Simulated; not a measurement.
KZnF$_{3}$ (cubic perovskite): measured values beside static-lattice DFT from the program (plane waves, PAW), each functional on its own relaxed cell.

Basis and source of the measured values:
- a, V, ε∞: room temperature; as given in R. M. Dubrovin, A. C. Garcia-Castro, N. V. Siverin et al., Physical review. B. (2021), arXiv:2110.13026
- C11, C12, C44: temperature not stated; as given in G Vaitheeswaran, V Kanchana, Xinxin Zhang et al., Journal of Physics Condensed Matter (2016), arXiv:1609.00541

```json
[
 {"quantity": "a (Å)", "measured": "4.055", "PBEsol": "?"},
 {"quantity": "V (Å³/atom)", "measured": "13.34", "PBEsol": "?"},
 {"quantity": "ε∞", "measured": "2.17", "PBEsol": "?"},
 {"quantity": "C11 (GPa)", "measured": "134", "PBEsol": "?"},
 {"quantity": "C12 (GPa)", "measured": "52.7", "PBEsol": "?"},
 {"quantity": "C44 (GPa)", "measured": "38.1", "PBEsol": "?"}
]
```

### Question
What belongs in the gaps?

### Answer

- a (Å), PBEsol: 4.052
- V (Å³/atom), PBEsol: 13.31
- ε∞, PBEsol: 2.43
- C11 (GPa), PBEsol: 135
- C12 (GPa), PBEsol: 52.1
- C44 (GPa), PBEsol: 33.4

Where the basis is not the static lattice, differences also hold thermal and zero-point effects, which the calculations leave out.

The cell was relaxed under the symmetry of its start.

Potentials: the later of the program's two PAW sets.

The program is a plane-wave DFT code.
